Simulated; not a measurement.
# Property card for BaTiO₃

BaTiO₃:
Space group Pm-3m (No. 221); a = 3.977 Å, b = 3.977 Å, c = 3.977 Å, α = 90.00°, β = 90.00°, γ = 90.00°

```tsv
atom	site	symmetry	x	y	z
Ba	1b	m-3m	0.5000	0.5000	0.5000
Ti	1a	m-3m	0.0000	0.0000	0.0000
O	3d	4/mm.m	0.0000	0.0000	0.5000
```

Space group Pm-3m (No. 221), cubic perovskite; conventional cell a = b = c = 3.977 Å, α = β = γ = 90.00°.

Method: HSE06 (plane waves, PAW). Geometry: relaxed at this level of theory. Other levels are named where they apply.

**Cell and energy**

| Quantity | Value |
|---|---|
| Volume per atom | 12.58 Å³ |
| Density | 6.16 g/cm³ |

**Electronic structure**

| Quantity | Result |
|---|---|
| Band gap | 3.26 eV (indirect) |
| Valence-band maximum | at R |
| Conduction-band minimum | at Γ |
| Smallest direct gap on the standard path | 3.32 eV |
| Gap with spin–orbit coupling | 3.23 eV (at the special points and the edges found without it) |

**Mechanics**

| Item | Result |
|---|---|
| Bulk modulus (Birch–Murnaghan fit) | 186 GPa |
| Pressure derivative B′ | 4.4 |

**Charges**

| Item | Value |
|---|---|
| Bader charges | Ba +1.59, Ti +2.40, O -1.33 e |

Measured values beside these (the calculation is for a static lattice, so differences also hold thermal and zero-point effects unless the basis says static lattice):

| quantity | measured | HSE06 | basis and source |
|---|---|---|---|
| gap (eV) | 3.20 | 3.26 (3.23 with spin–orbit coupling) | temperature not stated; as given in Yu-ichiro Matsushita, Kazuma Nakamura, Atsushi Oshiyama, Physical Review B (2011), arXiv:1104.2769 |
| a (Å) | 4.001 | 3.977 | high temperature; as given in Yubo Zhang, Jianwei Sun, John P. Perdew et al., Physical review. B. (2017), arXiv:1702.04817 |
| B₀ (GPa) | 162 | 186 | temperature not stated; as given in Yu-ichiro Matsushita, Kazuma Nakamura, Atsushi Oshiyama, Physical Review B (2011), arXiv:1104.2769 |

This is a known high-temperature phase of the composition, computed here at zero pressure and temperature. The cell was relaxed with HSE06 under the symmetry of its start; its stability against distortions is not shown here. The run is not spin-polarised. The hybrid was solved on a coarse mesh, the path and, where they were found, the r²SCAN edge points; its band edges are the extreme levels among these. Scalar-relativistic: spin–orbit coupling is off unless named, which matters more the heavier the elements.

Potentials: the earlier of the program's two PAW sets. The files were generated under PBE; for other functionals the program regenerates the frozen cores, and for LDA and PBEsol the local potential too.
